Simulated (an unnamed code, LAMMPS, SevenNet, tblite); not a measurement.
Zinc-blende CdS (metastable phase), lattice parameter a

Reference value: 5.832 Å (measured, room temperature, not corrected to a static lattice, sources range from 5.818 to 5.832; as tabulated in arXiv:1206.3780).

Q: Put these levels in order of the lattice parameter a that they give for zinc-blende CdS (metastable phase), smallest first: GFN2-xTB (tblite), SevenNet-0 (SevenNet), ionic model fan2014 (rigid ions, LAMMPS), r²SCAN+rVV10 (unnamed code).

A: ionic model fan2014 (5.809 Å), r²SCAN+rVV10 (5.850 Å), SevenNet-0 (5.942 Å), GFN2-xTB (6.066 Å)

Differences against the reference: ionic model fan2014 -0.39 %, GFN2-xTB +4.01 %, SevenNet-0 +1.89 %, r²SCAN+rVV10 +0.31 %.

The measured value isn't corrected to a static lattice, so vibrations enter the comparison. A static lattice is as a rule a little smaller than the measured one.  GFN2-xTB: the method was fitted mainly to molecules. GFN2-xTB: this level closes the gap of the solid. GFN2-xTB: the run uses a supercell at the zone centre in place of a k mesh. The unnamed code's density-functional and Hartree–Fock values are scalar-relativistic unless marked +SOC, with PAW data made under PBE.

Empirical potentials (ionic model fan2014) are fitted to chosen data, which need not cover the solid at hand: agreement can be built in, and what lay outside the fit can be far off. Machine-learned potentials (SevenNet-0) are trained on DFT data, which may include these solids.

Differences are worked out from the printed values.
